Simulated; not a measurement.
# HCl with C₂H₃N: superposition error and deformation, part 3 of 3

Gaussian basis. Earlier steps stand in the parts before.

### Step 24. revPBE-D4/def2-TZVPPD

The inputs:

free-a/in.yaml

```yaml
crystal:
  periodic: [false, false, false]
  atoms:
    - {symbol: Cl, position_ang: [-1.544826, 0.729132, -3.783625]}
    - {symbol: H, position_ang: [-1.083139, 0.501115, -2.612902]}
basis:
  gaussian: {orbitals: "def2-TZVPPD.json"}
hamiltonian: {xc: {name: revPBE}, dispersion: d4}
```

free-b/in.yaml

```yaml
crystal:
  periodic: [false, false, false]
  atoms:
    - {symbol: C, position_ang: [0.624490, -0.289472, 1.508078]}
    - {symbol: C, position_ang: [0.069545, -0.038373, 0.193151]}
    - {symbol: N, position_ang: [-0.370266, 0.160776, -0.849511]}
    - {symbol: H, position_ang: [1.714010, -0.312608, 1.456957]}
    - {symbol: H, position_ang: [0.320942, 0.497760, 2.199685]}
    - {symbol: H, position_ang: [0.269242, -1.248430, 1.888068]}
basis:
  gaussian: {orbitals: "def2-TZVPPD.json"}
hamiltonian: {xc: {name: revPBE}, dispersion: d4}
```

One command serves all of them, each in its own folder.

On the command line:

```sh
$ dft run in.yaml --threads 4 --pin off --events-out ev --progress --plain --max-ram 9574MiB
```

free-a printed, cut to the lines that bear on the results:

```text
Functional definition: revPBE
  name "revPBE"
  cite "Zhang & Yang, Phys. Rev. Lett. 80, 890 (1998) doi:10.1103/PhysRevLett.80.890"
  cite "Perdew, Burke & Ernzerhof, Phys. Rev. Lett. 77, 3865 (1996) doi:10.1103/PhysRevLett.77.3865"
[...]
383 factors; their error is unknown
[...]
mean field -12537.30945334 eV, -460.7376243165 hartree, gradient 5.5e-5 eV, S^2 0.000000; 0 other end points of the search recorded, 0 dependent functions left out
reference -12537.30951407 eV, -460.7376265486 hartree; 9, 9 occupied and 59, 59 virtual orbitals, 383 factors
Total energy: -12537.33271140 eV, -460.7384790347 hartree
```

Log of free-b, cut to the lines that bear on the results:

```text
[... 4 set-up lines as earlier in the session ...]
[...]
704 factors; their error is unknown
[...]
mean field -3612.89082577 eV, -132.7712889417 hartree, gradient 4.1e-5 eV, S^2 0.000000; 0 other end points of the search recorded, 0 dependent functions left out
reference -3612.89086833 eV, -132.7712905058 hartree; 11, 11 occupied and 151, 151 virtual orbitals, 704 factors
Total energy: -3613.13284034 eV, -132.7801828133 hartree
```

They took 0.25 s (free-a), 1.1 s (free-b) on 4 threads of Arm Neoverse V1, shared host.

### Step 25. B97M-V/def2-TZVPPD

The same edit goes into each in.yaml of step 24 (free-a, free-b):

```diff
-hamiltonian: {xc: {name: revPBE}, dispersion: d4}
+hamiltonian: {xc: {name: B97M-V}}
```

Each run has its own folder and the same command.

On the command line:

```sh
$ dft run in.yaml --threads 4 --pin off --events-out ev --progress --plain --max-ram 9574MiB
```

Log of free-a, cut to the lines that bear on the results:

```text
[... 5 set-up lines as earlier in the session ...]
  # Of w^i u^j: cxij and so on, Table III.
[...]
  gx(w, u) = cx00 + cx01*u + cx02*u^2 + (cx10 + cx11*u)*w
[...]
  gos(w, u) = cos00 + cos01*u + cos03*u^3 + cos10*w + cos32*w^3*u^2
[...]
      + integral(e_c_pw_mod_opposite_spin*gos(b97_w_opposite, b97_u_opposite)) + vv10(b, c)
383 factors; their error is unknown
[...]
mean field -12536.26400506 eV, -460.6992048010 hartree, gradient 3.8e-5 eV, S^2 0.000000; 0 other end points of the search recorded, 0 dependent functions left out
reference -12536.26407613 eV, -460.6992074127 hartree; 9, 9 occupied and 59, 59 virtual orbitals, 383 factors
Total energy: -12536.26407613 eV, -460.6992074127 hartree
```

free-b printed, cut to the lines that bear on the results:

```text
[... 5 set-up lines as earlier in the session ...]
  # Of w^i u^j: cxij and so on, Table III.
[...]
  gx(w, u) = cx00 + cx01*u + cx02*u^2 + (cx10 + cx11*u)*w
[...]
  gos(w, u) = cos00 + cos01*u + cos03*u^3 + cos10*w + cos32*w^3*u^2
[...]
      + integral(e_c_pw_mod_opposite_spin*gos(b97_w_opposite, b97_u_opposite)) + vv10(b, c)
704 factors; their error is unknown
[...]
mean field -3613.61506895 eV, -132.7979043877 hartree, gradient 4.0e-5 eV, S^2 0.000000; 0 other end points of the search recorded, 0 dependent functions left out
reference -3613.61511813 eV, -132.7979061950 hartree; 11, 11 occupied and 151, 151 virtual orbitals, 704 factors
Total energy: -3613.61511813 eV, -132.7979061950 hartree
```

They took 0.6 s (free-a), 4 s (free-b) on 4 threads of Arm Neoverse V1, shared host.

### Step 26. HSE06-D4/def2-TZVPPD

The same edit goes into each in.yaml of step 25 (free-a, free-b):

```diff
-hamiltonian: {xc: {name: B97M-V}}
+hamiltonian: {xc: hse06, dispersion: d4}
```

Each run has its own folder and the same command.

On the command line:

```sh
$ dft run in.yaml --threads 4 --pin off --events-out ev --progress --plain --max-ram 9574MiB
```

Log of free-a, cut to the lines that bear on the results:

```text
[... 6 set-up lines as earlier in the session ...]
[...]
393 factors; their error is unknown
31 factors; integrals over basis functions are off by at most 1.5e-4 eV
[...]
mean field -12535.16317395 eV, -460.6587500040 hartree, gradient 8.4e-5 eV, S^2 0.000000; 0 other end points of the search recorded, 0 dependent functions left out
reference -12535.16322087 eV, -460.6587517283 hartree; 9, 9 occupied and 59, 59 virtual orbitals, 393 factors
Total energy: -12535.16739412 eV, -460.6589050921 hartree
```

Log of free-b, cut to the lines that bear on the results:

```text
[... 6 set-up lines as earlier in the session ...]
[...]
704 factors; their error is unknown
69 factors; integrals over basis functions are off by at most 4.0e-6 eV
[...]
mean field -3609.19030084 eV, -132.6352971589 hartree, gradient 2.6e-5 eV, S^2 0.000000; 0 other end points of the search recorded, 0 dependent functions left out
reference -3609.19033439 eV, -132.6352983917 hartree; 11, 11 occupied and 151, 151 virtual orbitals, 704 factors
Total energy: -3609.23886045 eV, -132.6370816917 hartree
```

Wall times: 0.4 s (free-a), 1.5 s (free-b) on 4 threads of Arm Neoverse V1, shared host.

### Step 27. CCSD(T)/def2-TZVPPD

Each input of step 26 (free-a, free-b) changes in the same lines:

```diff
-hamiltonian: {xc: hse06, dispersion: d4}
+correlation: {method: ccsd_t}
```

One command serves all of them, each in its own folder.

On the command line:

```sh
$ dft run in.yaml --threads 4 --pin off --events-out ev --progress --plain --max-ram 9574MiB
```

Log of free-a, cut to the lines that bear on the results:

```text
[... 4 set-up lines as earlier in the session ...]
[...]
386 factors; integrals over basis functions are off by at most 1.1e-3 eV
[...]
mean field -12519.95654543 eV, -460.0999167132 hartree, gradient 2.5e-6 eV, S^2 0.000000; 0 other end points of the search recorded, 0 dependent functions left out
5 core orbitals not correlated: weight in the atoms' cores, before any rotation towards them, 1.000 or more for the frozen orbitals, at most 0.000 for the correlated occupied ones
reference -12519.95654543 eV, -460.0999167132 hartree; 4, 4 occupied and 59, 59 virtual orbitals, 386 factors
second order -5.58052872 eV of doubles, -0.00000000 eV of singles
cycle   1  -5.99500784 eV  change   -4.1e-1 eV  update   3.9e-2
[...]
cycle   8  -6.13752477 eV  change    1.0e-6 eV  update   3.3e-6
perturbative correction -0.22600964 eV, -0.0083057010 hartree
Total energy: -12526.32007984 eV, -460.3337722895 hartree
```

free-b printed, cut to the lines that bear on the results:

```text
[... 4 set-up lines as earlier in the session ...]
[...]
957 factors; integrals over basis functions are off by at most 1.0e-3 eV
[...]
mean field -3591.32447192 eV, -131.9787400560 hartree, gradient 9.4e-7 eV, S^2 0.000000; 0 other end points of the search recorded, 0 dependent functions left out
3 core orbitals not correlated: weight in the atoms' cores, before any rotation towards them, 1.000 or more for the frozen orbitals, at most 0.000 for the correlated occupied ones
reference -3591.32447192 eV, -131.9787400560 hartree; 8, 8 occupied and 151, 151 virtual orbitals, 957 factors
second order -13.99960141 eV of doubles, -0.00000000 eV of singles
cycle   1  -13.89126099 eV  change    1.1e-1 eV  update   9.1e-2
[...]
cycle   9  -14.39874509 eV  change   -1.1e-5 eV  update   7.9e-6
perturbative correction -0.67748611 eV, -0.0248971555 hartree
Total energy: -3606.40070313 eV, -132.5327813338 hartree
```

Times: 0.4 s (free-a), 12 s (free-b) on 4 threads of Arm Neoverse V1, shared host; peak memory 1.3 GiB.

### Step 28. The split

| method | interaction with counterpoise (meV) | without | superposition error | deformation | binding energy |
| --- | --- | --- | --- | --- | --- |
| PBE-D4 | -300 | -306 | 6 | 5 | -295 |
| revPBE-D4 | -265 | -271 | 6 | 6 | -259 |
| BLYP-D4 | -269 | -276 | 7 | 4 | -265 |
| r2SCAN-D4 | -274 | -278 | 4 | 8 | -266 |
| B97M-V | -265 | -269 | 5 | 10 | -254 |
| PBE0-D4 | -287 | -292 | 5 | 7 | -280 |
| B3LYP-D4 | -272 | -277 | 5 | 6 | -266 |
| HSE06-D4 | -287 | -291 | 5 | 7 | -279 |
| wB97X-V | -256 | -261 | 5 | 9 | -247 |
| wB97M-V | -249 | -253 | 4 | 8 | -241 |
| B2PLYP | -245 | -256 | 11 | 11 | -234 |
| Hartree-Fock | -150 | -153 | 3 | 10 | -140 |
| MP2 | -266 | -293 | 27 | 18 | -249 |
| CCSD | -214 | -238 | 25 | 13 | -201 |
| CCSD(T) | -232 | -259 | 27 | 14 | -218 |

### Step 29. What came out

This closing draws on all 3 parts.

| quantity | value |
| --- | --- |
| interaction, CCSD(T) | -232 meV |
| superposition error | 27 meV |
| deformation | 14 meV |
| binding energy | -218 meV |

**Reading.** In this basis the superposition error is 27 meV for CCSD(T) and 5 meV on average for the plain functionals: correlated methods borrow far more, since they need many more functions to converge. Deformation takes back 6 % of the interaction.
